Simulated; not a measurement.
According to plane-wave PAW r²SCAN, Si3Ru2 in the orthorhombic phase (Pbcn; Pearson symbol oP40) relaxes to a = 11.085 Å, b = 8.946 Å, c = 5.537 Å. Against the elements it lies at -0.63 eV/atom, with no fitted shifts.

The Kohn–Sham gap is 0.66 eV (direct). The valence maximum lies at Γ and the conduction minimum at Γ.

Measured, for comparison: ΔH_f (eV/atom) -0.63 [room temperature; 298 K; as given in Amanda Wang, Ryan Kingsbury, Matthew McDermott et al., Scientific Reports (2021), doi:10.1038/s41598-021-94550-5] against -0.63. The calculation is for a static lattice.

The first step of the workflow began from a Materials Project structure, measured or hypothetical; the Crystallography Open Database files this formula in space group No. 60, but the cells were not matched. Whether it is the stable phase at ambient conditions was not checked. Symmetry was held in the r²SCAN relaxation; whether a distortion lowers the energy is not shown. No spin polarisation was allowed. The references are the lowest solids computed at this level, not always the standard phases. Spin–orbit coupling is left out wherever it is not named.

Potentials: the later of the program's two PAW sets.
